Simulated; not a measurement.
# SiH2S (singlet): PBE, r2SCAN, PBE0, B3LYP, wB97M-V, B2PLYP, PBE-QIDH, RPA-PBE over vertical spin and charge gaps, cc-pVDZ

Aim: run SiH2S (singlet) with these functionals over vertical spin and charge gaps, and hold them against the top wave-function level at the same points.

Program: an electronic-structure code, Gaussian basis. Level of theory: cc-pVDZ, all electrons in the functionals, frozen cores in the correlation of double hybrids and RPA. These are calculated values, not measurements.

Plan: PBE, r2SCAN, PBE0, B3LYP, wB97M-V, B2PLYP, PBE-QIDH, RPA-PBE, at charge 0, singlet; charge 0, triplet; charge 1, doublet (not every functional at every point).

5 further runs of the same task are left out: 4 for a known fault of the program, 1 set aside as unsound or not needed.

**1. What is computed**

The geometry is a PBE0/def2-TZVP stationary point (not a proven minimum).

4 atoms, charge 0, spin multiplicity 1.

Atoms are counted from 1 here; the program's logs count them from 0.

Bond lengths: Si1–S2 1.938 Å, Si1–H3 1.485 Å, Si1–H4 1.485 Å. Angles: S2–Si1–H3 125.0°, S2–Si1–H4 125.0°, H3–Si1–H4 109.9°.

No dispersion term is added; wB97M-V holds VV10 nonlocal correlation. B3LYP takes the VWN-RPA correlation.

The geometry shown and the zero of energy belong to the point charge 0, singlet. The yardstick, RCCSDTQ, and other wave-function levels (R restricted, U unrestricted, valence and pair active spaces) come from earlier runs.

**2. PBE, charge 0, singlet**

File in.yaml:

```yaml
crystal:
  periodic: [false, false, false]
  atoms:
    - {symbol: Si, position_ang: [0.000000, 0.000000, 0.971947]}
    - {symbol: S, position_ang: [0.000000, 0.000000, -0.966027]}
    - {symbol: H, position_ang: [0.000000, 1.216091, 1.824529]}
    - {symbol: H, position_ang: [0.000000, -1.216091, 1.824529]}
basis:
  gaussian: {orbitals: cc-pVDZ}
hamiltonian: {xc: {name: PBE}}
output: {orbitals: {seedname: orbitals}}
```

Launch:

```
> dft run in.yaml --threads 1 --pin off --events-out ev --progress --plain --max-ram 3968MiB --backend cpu
```

The log of the run:

```text
Functional definition: PBE
  name "PBE"
  cite "Perdew, Burke & Ernzerhof, Phys. Rev. Lett. 77, 3865 (1996) doi:10.1103/PhysRevLett.77.3865"
  parent pbe
  parameter kappa = 0.804
  parameter beta = 0.06672455060314922
  exchange = pbe_x(kappa = kappa, mu = beta*pi^2/3)
  correlation = pbe_c(beta = beta)
461 factors; integrals over basis functions are off by at most 1.3e-3 eV
mean field evaluation 1: about -18735.1238 eV, gradient 2.0e1 eV
mean field evaluation 2: about -18728.7895 eV, gradient 4.5e1 eV
mean field evaluation 4: about -18736.4967 eV, gradient 2.3e0 eV
mean field evaluation 8: about -18736.5094 eV, gradient 4.9e-2 eV
mean field -18736.50941351 eV, -688.5540208842 hartree, gradient 5.5e-6 eV, S^2 0.000000; 0 other end points of the search recorded, 0 dependent functions left out
reference -18736.50944024 eV, -688.5540218666 hartree; 16, 16 occupied and 30, 30 virtual orbitals, 461 factors
Total energy: -18736.50944024 eV, -688.5540218666 hartree
```

Wall time 0.54 s (1 thread of AMD EPYC 7R13, shared host).

**3. PBE, charge 0, triplet**

Edit in.yaml of step 2 so:

```diff
@@ -9,2 +9,3 @@
   gaussian: {orbitals: cc-pVDZ}
+magnetization: {spin_polarized: true, initial_magnetization: 2}
 hamiltonian: {xc: {name: PBE}}
```

The command is unchanged.

The log of the run:

```text
Functional definition: PBE
  name "PBE"
  cite "Perdew, Burke & Ernzerhof, Phys. Rev. Lett. 77, 3865 (1996) doi:10.1103/PhysRevLett.77.3865"
  parent pbe
  parameter kappa = 0.804
  parameter beta = 0.06672455060314922
  exchange = pbe_x(kappa = kappa, mu = beta*pi^2/3)
  correlation = pbe_c(beta = beta)
461 factors; integrals over basis functions are off by at most 1.3e-3 eV
mean field evaluation 1: about -18733.0353 eV, gradient 8.9e0 eV
mean field evaluation 2: about -18732.0385 eV, gradient 1.3e1 eV
mean field evaluation 4: about -18733.7999 eV, gradient 5.1e-1 eV
mean field evaluation 8: about -18733.7983 eV, gradient 1.7e-2 eV
mean field evaluation 16: about -18733.7983 eV, gradient 9.9e-6 eV
mean field evaluation 32: about -18733.1091 eV, gradient 4.3e0 eV
mean field -18733.79834013 eV, -688.4543907752 hartree, gradient 9.4e-6 eV, S^2 2.003549; 4 other end points of the search recorded, 0 dependent functions left out
reference -18733.79836861 eV, -688.4543918217 hartree; 17, 15 occupied and 29, 31 virtual orbitals, 461 factors
Total energy: -18733.79836861 eV, -688.4543918217 hartree
```

Wall time 1.8 s (1 thread of AMD EPYC 7R13, shared host).

From the report: ⟨S²⟩ of the determinant 2.004 (pure triplet: 2.00).

From charge 0, singlet: +261.6 kJ/mol.

**4. PBE, charge 1, doublet**

Edit in.yaml of step 3 so:

```diff
@@ -9,3 +9,4 @@
   gaussian: {orbitals: cc-pVDZ}
-magnetization: {spin_polarized: true, initial_magnetization: 2}
+total_charge: 1
+magnetization: {spin_polarized: true, initial_magnetization: 1}
 hamiltonian: {xc: {name: PBE}}
```

Launched as before.

The log of the run:

```text
Functional definition: PBE
  name "PBE"
  cite "Perdew, Burke & Ernzerhof, Phys. Rev. Lett. 77, 3865 (1996) doi:10.1103/PhysRevLett.77.3865"
  parent pbe
  parameter kappa = 0.804
  parameter beta = 0.06672455060314922
  exchange = pbe_x(kappa = kappa, mu = beta*pi^2/3)
  correlation = pbe_c(beta = beta)
461 factors; integrals over basis functions are off by at most 1.3e-3 eV
mean field evaluation 1: about -18724.9483 eV, gradient 1.7e1 eV
mean field evaluation 2: about -18718.1462 eV, gradient 3.4e1 eV
mean field evaluation 4: about -18727.0546 eV, gradient 2.0e0 eV
mean field evaluation 8: about -18727.0785 eV, gradient 5.9e-2 eV
mean field evaluation 16: about -18725.8684 eV, gradient 4.3e0 eV
mean field -18727.07856931 eV, -688.2074437525 hartree, gradient 6.6e-5 eV, S^2 0.755244; 3 other end points of the search recorded, 0 dependent functions left out
reference -18727.07859655 eV, -688.2074447534 hartree; 16, 15 occupied and 30, 31 virtual orbitals, 461 factors
Total energy: -18727.07859655 eV, -688.2074447534 hartree
```

Run time: 1.4 s. Hardware: 1 thread of AMD EPYC 7R13, shared host.

From the report: ⟨S²⟩ of the determinant 0.755 (pure doublet: 0.75).

From charge 0, singlet: +909.9 kJ/mol.

**5. r2SCAN, charge 0, singlet**

Edit in.yaml of step 4 so:

```diff
@@ -9,5 +9,3 @@
   gaussian: {orbitals: cc-pVDZ}
-total_charge: 1
-magnetization: {spin_polarized: true, initial_magnetization: 1}
-hamiltonian: {xc: {name: PBE}}
-output: {orbitals: {seedname: orbitals}}
+hamiltonian: {xc: {name: r2SCAN}}
+output: {forces: true}
```

The command is unchanged.

The log of the run, shortened:

```text
Functional definition: r2SCAN
  name "r2SCAN"
  cite "Furness, Kaplan, Ning, Perdew & Sun, J. Phys. Chem. Lett. 11, 8208 (2020) doi:10.1021/acs.jpclett.0c02405"
  cite "Furness, Kaplan, Ning, Perdew & Sun, J. Phys. Chem. Lett. 11, 9248 (2020) doi:10.1021/acs.jpclett.0c03077"
  parent r2scan
[...]
461 factors; integrals over basis functions are off by at most 1.3e-3 eV
[...]
mean field -18743.84475727 eV, -688.8235897955 hartree, gradient 3.2e-5 eV, S^2 0.000000; 0 other end points of the search recorded, 0 dependent functions left out
[...]
reference -18743.84476459 eV, -688.8235900643 hartree; 16, 16 occupied and 30, 30 virtual orbitals, 461 factors
Total energy: -18743.84476459 eV, -688.8235900643 hartree
Atom 0 at     0.000000     0.000000     0.971947 Å, force     0.000000    -0.000000     0.615986 eV/Å
Atom 1 at     0.000000     0.000000    -0.966027 Å, force    -0.000000    -0.000000    -0.885154 eV/Å
Atom 2 at     0.000000     1.216091     1.824529 Å, force     0.000000     0.209258     0.134584 eV/Å
Atom 3 at     0.000000    -1.216091     1.824529 Å, force     0.000000    -0.209258     0.134584 eV/Å
Dipole moment:    -0.000000    -0.000000     0.541032 e Å
```

Run time: 1.2 s. Hardware: 1 thread of AMD EPYC 7R13, shared host.

**6. r2SCAN, charge 0, triplet**

Edit in.yaml of step 5 so:

```diff
@@ -9,3 +9,3 @@
   gaussian: {orbitals: cc-pVDZ}
+magnetization: {spin_polarized: true, initial_magnetization: 2}
 hamiltonian: {xc: {name: r2SCAN}}
-output: {forces: true}
```

The command is unchanged.

The log of the run, shortened:

```text
Functional definition: r2SCAN
  name "r2SCAN"
  cite "Furness, Kaplan, Ning, Perdew & Sun, J. Phys. Chem. Lett. 11, 8208 (2020) doi:10.1021/acs.jpclett.0c02405"
  cite "Furness, Kaplan, Ning, Perdew & Sun, J. Phys. Chem. Lett. 11, 9248 (2020) doi:10.1021/acs.jpclett.0c03077"
  parent r2scan
[...]
461 factors; integrals over basis functions are off by at most 1.3e-3 eV
[...]
mean field -18741.21534450 eV, -688.7269606582 hartree, gradient 1.1e-5 eV, S^2 2.008767; 4 other end points of the search recorded, 0 dependent functions left out
reference -18741.21535325 eV, -688.7269609801 hartree; 17, 15 occupied and 29, 31 virtual orbitals, 461 factors
Total energy: -18741.21535325 eV, -688.7269609801 hartree
```

It took 4.1 s on 1 thread of AMD EPYC 7R13, shared host.

From the report: ⟨S²⟩ of the determinant 2.009 (pure triplet: 2.00).

From charge 0, singlet: +253.7 kJ/mol.

**7. r2SCAN, charge 1, doublet**

Edit in.yaml of step 6 so:

```diff
@@ -9,3 +9,4 @@
   gaussian: {orbitals: cc-pVDZ}
-magnetization: {spin_polarized: true, initial_magnetization: 2}
+total_charge: 1
+magnetization: {spin_polarized: true, initial_magnetization: 1}
 hamiltonian: {xc: {name: r2SCAN}}
```

Same command.

The log of the run, shortened:

```text
Functional definition: r2SCAN
  name "r2SCAN"
  cite "Furness, Kaplan, Ning, Perdew & Sun, J. Phys. Chem. Lett. 11, 8208 (2020) doi:10.1021/acs.jpclett.0c02405"
  cite "Furness, Kaplan, Ning, Perdew & Sun, J. Phys. Chem. Lett. 11, 9248 (2020) doi:10.1021/acs.jpclett.0c03077"
  parent r2scan
[...]
461 factors; integrals over basis functions are off by at most 1.3e-3 eV
[...]
mean field -18734.34810478 eV, -688.4745942533 hartree, gradient 4.9e-5 eV, S^2 0.760376; 4 other end points of the search recorded, 0 dependent functions left out
reference -18734.34811353 eV, -688.4745945749 hartree; 16, 15 occupied and 30, 31 virtual orbitals, 461 factors
Total energy: -18734.34811353 eV, -688.4745945749 hartree
```

It took 3.5 s on 1 thread of AMD EPYC 7R13, shared host.

From the report: ⟨S²⟩ of the determinant 0.760 (pure doublet: 0.75).

From charge 0, singlet: +916.3 kJ/mol.

**8. PBE0, charge 0, singlet**

Edit in.yaml of step 7 so:

```diff
@@ -9,4 +9,3 @@
   gaussian: {orbitals: cc-pVDZ}
-total_charge: 1
-magnetization: {spin_polarized: true, initial_magnetization: 1}
-hamiltonian: {xc: {name: r2SCAN}}
+hamiltonian: {xc: {name: PBE0}}
+output: {forces: true, orbitals: {seedname: orbitals}}
```

The command is unchanged.

The log of the run, shortened:

```text
Functional definition: PBE0
  name "PBE0"
  cite "Adamo & Barone, J. Chem. Phys. 110, 6158 (1999) doi:10.1063/1.478522"
  cite "Perdew, Burke & Ernzerhof, Phys. Rev. Lett. 77, 3865 (1996) doi:10.1103/PhysRevLett.77.3865"
  parent pbe
[...]
461 factors; integrals over basis functions are off by at most 1.3e-3 eV
[...]
mean field -18738.19295482 eV, -688.6158898864 hartree, gradient 1.4e-5 eV, S^2 0.000000; 0 other end points of the search recorded, 0 dependent functions left out
[...]
reference -18738.19297482 eV, -688.6158906212 hartree; 16, 16 occupied and 30, 30 virtual orbitals, 461 factors
Total energy: -18738.19297482 eV, -688.6158906212 hartree
Atom 0 at     0.000000     0.000000     0.971947 Å, force     0.000000    -0.000000     0.467497 eV/Å
Atom 1 at     0.000000     0.000000    -0.966027 Å, force    -0.000000     0.000000    -0.735455 eV/Å
Atom 2 at     0.000000     1.216091     1.824529 Å, force    -0.000000     0.214412     0.133979 eV/Å
Atom 3 at     0.000000    -1.216091     1.824529 Å, force    -0.000000    -0.214412     0.133979 eV/Å
Dipole moment:    -0.000000    -0.000000     0.555636 e Å
```

Run time: 0.7 s. Hardware: 1 thread of AMD EPYC 7R13, shared host.

**9. PBE0, charge 0, triplet**

Edit in.yaml of step 8 so:

```diff
@@ -9,3 +9,4 @@
   gaussian: {orbitals: cc-pVDZ}
+magnetization: {spin_polarized: true, initial_magnetization: 2}
 hamiltonian: {xc: {name: PBE0}}
-output: {forces: true, orbitals: {seedname: orbitals}}
+output: {orbitals: {seedname: orbitals}}
```

Launched as before.

The log of the run:

```text
Functional definition: PBE0
  name "PBE0"
  cite "Adamo & Barone, J. Chem. Phys. 110, 6158 (1999) doi:10.1063/1.478522"
  cite "Perdew, Burke & Ernzerhof, Phys. Rev. Lett. 77, 3865 (1996) doi:10.1103/PhysRevLett.77.3865"
  parent pbe
  parameter a = 0.25
  parameter kappa = 0.804
  parameter beta = 0.06672455060314922
  exchange = (1 - a)*pbe_x(kappa = kappa, mu = beta*pi^2/3) + a*exact_x
  correlation = pbe_c(beta = beta)
461 factors; integrals over basis functions are off by at most 1.3e-3 eV
mean field evaluation 1: about -18735.1315 eV, gradient 5.5e0 eV
mean field evaluation 2: about -18735.3166 eV, gradient 3.6e0 eV
mean field evaluation 4: about -18735.4257 eV, gradient 3.3e-1 eV
mean field evaluation 8: about -18735.5132 eV, gradient 3.0e-2 eV
mean field evaluation 16: about -18735.5133 eV, gradient 4.5e-6 eV
mean field -18735.51326403 eV, -688.5174130659 hartree, gradient 4.7e-6 eV, S^2 2.006119; 1 other end points of the search recorded, 0 dependent functions left out
reference -18735.51328546 eV, -688.5174138536 hartree; 17, 15 occupied and 29, 31 virtual orbitals, 461 factors
Total energy: -18735.51328546 eV, -688.5174138536 hartree
```

Wall time 1.6 s (1 thread of AMD EPYC 7R13, shared host).

From the report: ⟨S²⟩ of the determinant 2.006 (pure triplet: 2.00).

From charge 0, singlet: +258.6 kJ/mol.

**10. PBE0, charge 1, doublet**

Edit in.yaml of step 9 so:

```diff
@@ -9,3 +9,4 @@
   gaussian: {orbitals: cc-pVDZ}
-magnetization: {spin_polarized: true, initial_magnetization: 2}
+total_charge: 1
+magnetization: {spin_polarized: true, initial_magnetization: 1}
 hamiltonian: {xc: {name: PBE0}}
```

Same command.

The log of the run:

```text
Functional definition: PBE0
  name "PBE0"
  cite "Adamo & Barone, J. Chem. Phys. 110, 6158 (1999) doi:10.1063/1.478522"
  cite "Perdew, Burke & Ernzerhof, Phys. Rev. Lett. 77, 3865 (1996) doi:10.1103/PhysRevLett.77.3865"
  parent pbe
  parameter a = 0.25
  parameter kappa = 0.804
  parameter beta = 0.06672455060314922
  exchange = (1 - a)*pbe_x(kappa = kappa, mu = beta*pi^2/3) + a*exact_x
  correlation = pbe_c(beta = beta)
461 factors; integrals over basis functions are off by at most 1.3e-3 eV
mean field evaluation 1: about -18726.7465 eV, gradient 1.6e1 eV
mean field evaluation 2: about -18724.5502 eV, gradient 2.3e1 eV
mean field evaluation 4: about -18728.6241 eV, gradient 1.2e0 eV
mean field evaluation 8: about -18728.7304 eV, gradient 2.7e-2 eV
mean field evaluation 16: about -18728.7305 eV, gradient 5.0e-5 eV
mean field -18728.73046626 eV, -688.2681498455 hartree, gradient 5.1e-5 eV, S^2 0.757122; 1 other end points of the search recorded, 0 dependent functions left out
reference -18728.73048681 eV, -688.2681506009 hartree; 16, 15 occupied and 30, 31 virtual orbitals, 461 factors
Total energy: -18728.73048681 eV, -688.2681506009 hartree
```

It took 1.2 s on 1 thread of AMD EPYC 7R13, shared host.

From the report: ⟨S²⟩ of the determinant 0.757 (pure doublet: 0.75).

From charge 0, singlet: +913.0 kJ/mol.

The fields below are evaluated on a grid from the run's orbitals.

Frontier orbitals at PBE0/cc-pVDZ (alpha spin), with the share of their density that lies nearest to each atom:

| orbital | energy (eV) | lies on |
| --- | --- | --- |
| HOMO-1 | -15.74 | S2 62 %; H3, H4 about 17 % each |
| HOMO | -15.67 | S2 82 %; Si1 16 % |
| LUMO | -8.89 | Si1 55 %; S2 20 %; H3, H4 about 12 % each |

ELF in a plane through or near 4 of the atoms.

Ten even steps from '0' (0.00) to '9' (1.00):
```
0000000000000000000000000000
0000000000000000000000000000
0000000000000000000000000000
0000000000000024542000000000
0000000000000189999620000000
0000011111000399999961000000
0000124432111599999982000000
0002467765433599999972000000
0014788434763125898620000000
0025894482761882252000000000
0025894462761772252100000000
0014788424762014999620000000
0002468765433599999972000000
0000134432111599999982000000
0000011111000399999961000000
0000000000000189999620000000
0000000000000024552000000000
0000000000000000000000000000
0000000000000000000000000000
0000000000000000000000000000
```
The map spans 9.0 Å across and 7.6 Å up, centred on the molecule. Atoms in the plane (x, y in Å): Si1 (0.1, 0.0), S2 (-1.9, 0.0), H3 (0.9, 1.2), H4 (0.9, -1.2).

log10 of the density (e/Å³) in the same plane.

Ten even steps from '0' (-4.0) to '9' (1.7):
```
0000000000000000000000000000
0000000000000000000000000000
0000000000000111111000000000
0000001111112222322210000000
0001122222223344443321000000
0012233343334455554432100000
0022344444444556665432100000
0123455666555566765432100000
1234556777666676665432100000
1234567998767897654432100000
1234567998767897665432100000
1234556776666666665432100000
0123455666555566765432100000
0022344444444556665432100000
0012233343334455554432100000
0001122222223344443321000000
0000001111112222322210000000
0000000000000111111000000000
0000000000000000000000000000
0000000000000000000000000000
```
The map spans 9.0 Å across and 7.6 Å up, centred on the molecule. Atoms in the plane (x, y in Å): Si1 (0.1, 0.0), S2 (-1.9, 0.0), H3 (0.9, 1.2), H4 (0.9, -1.2).

On the surface of density 0.002 e/bohr³ the electrostatic potential runs from 4.96 V near S2 to 8.36 V near Si1.

The spin density lies nearest to S2 83 %.

**11. B3LYP, charge 0, singlet**

Edit in.yaml of step 10 so:

```diff
@@ -9,5 +9,2 @@
   gaussian: {orbitals: cc-pVDZ}
-total_charge: 1
-magnetization: {spin_polarized: true, initial_magnetization: 1}
-hamiltonian: {xc: {name: PBE0}}
-output: {orbitals: {seedname: orbitals}}
+hamiltonian: {xc: {name: B3LYP}}
```

The command is unchanged.

The log of the run, shortened:

```text
Functional definition: B3LYP
  name "B3LYP"
  cite "Stephens, Devlin, Chabalowski & Frisch, J. Phys. Chem. 98, 11623 (1994) doi:10.1021/j100096a001"
  cite "Becke, Phys. Rev. A 38, 3098 (1988) doi:10.1103/PhysRevA.38.3098"
  cite "Lee, Yang & Parr, Phys. Rev. B 37, 785 (1988) doi:10.1103/PhysRevB.37.785"
  cite "Vosko, Wilk & Nusair, Can. J. Phys. 58, 1200 (1980) doi:10.1139/p80-159"
[...]
461 factors; integrals over basis functions are off by at most 1.3e-3 eV
[...]
mean field -18746.37595031 eV, -688.9166094240 hartree, gradient 1.9e-5 eV, S^2 0.000000; 0 other end points of the search recorded, 0 dependent functions left out
reference -18746.37614658 eV, -688.9166166367 hartree; 16, 16 occupied and 30, 30 virtual orbitals, 461 factors
Total energy: -18746.37614658 eV, -688.9166166367 hartree
```

It took 0.54 s on 1 thread of AMD EPYC 7R13, shared host.

**12. B3LYP, charge 0, triplet**

Edit in.yaml of step 11 so:

```diff
@@ -9,2 +9,3 @@
   gaussian: {orbitals: cc-pVDZ}
+magnetization: {spin_polarized: true, initial_magnetization: 2}
 hamiltonian: {xc: {name: B3LYP}}
```

Same command.

The log of the run, shortened:

```text
Functional definition: B3LYP
  name "B3LYP"
  cite "Stephens, Devlin, Chabalowski & Frisch, J. Phys. Chem. 98, 11623 (1994) doi:10.1021/j100096a001"
  cite "Becke, Phys. Rev. A 38, 3098 (1988) doi:10.1103/PhysRevA.38.3098"
  cite "Lee, Yang & Parr, Phys. Rev. B 37, 785 (1988) doi:10.1103/PhysRevB.37.785"
  cite "Vosko, Wilk & Nusair, Can. J. Phys. 58, 1200 (1980) doi:10.1139/p80-159"
[...]
461 factors; integrals over basis functions are off by at most 1.3e-3 eV
[...]
mean field -18743.60777075 eV, -688.8148807015 hartree, gradient 1.9e-5 eV, S^2 2.004569; 1 other end points of the search recorded, 0 dependent functions left out
reference -18743.60797210 eV, -688.8148881009 hartree; 17, 15 occupied and 29, 31 virtual orbitals, 461 factors
Total energy: -18743.60797210 eV, -688.8148881009 hartree
```

Wall time 1.4 s (1 thread of AMD EPYC 7R13, shared host).

From the report: ⟨S²⟩ of the determinant 2.005 (pure triplet: 2.00).

From charge 0, singlet: +267.1 kJ/mol.

**13. B3LYP, charge 1, doublet**

Edit in.yaml of step 12 so:

```diff
@@ -9,3 +9,4 @@
   gaussian: {orbitals: cc-pVDZ}
-magnetization: {spin_polarized: true, initial_magnetization: 2}
+total_charge: 1
+magnetization: {spin_polarized: true, initial_magnetization: 1}
 hamiltonian: {xc: {name: B3LYP}}
```

Same command.

The log of the run, shortened:

```text
Functional definition: B3LYP
  name "B3LYP"
  cite "Stephens, Devlin, Chabalowski & Frisch, J. Phys. Chem. 98, 11623 (1994) doi:10.1021/j100096a001"
  cite "Becke, Phys. Rev. A 38, 3098 (1988) doi:10.1103/PhysRevA.38.3098"
  cite "Lee, Yang & Parr, Phys. Rev. B 37, 785 (1988) doi:10.1103/PhysRevB.37.785"
  cite "Vosko, Wilk & Nusair, Can. J. Phys. 58, 1200 (1980) doi:10.1139/p80-159"
[...]
461 factors; integrals over basis functions are off by at most 1.3e-3 eV
[...]
mean field -18736.92541246 eV, -688.5693085639 hartree, gradient 4.0e-5 eV, S^2 0.755627; 1 other end points of the search recorded, 0 dependent functions left out
reference -18736.92560645 eV, -688.5693156927 hartree; 16, 15 occupied and 30, 31 virtual orbitals, 461 factors
Total energy: -18736.92560645 eV, -688.5693156927 hartree
```

It took 1.3 s on 1 thread of AMD EPYC 7R13, shared host.

From the report: ⟨S²⟩ of the determinant 0.756 (pure doublet: 0.75).

From charge 0, singlet: +911.8 kJ/mol.

[end of part 1 of 2]
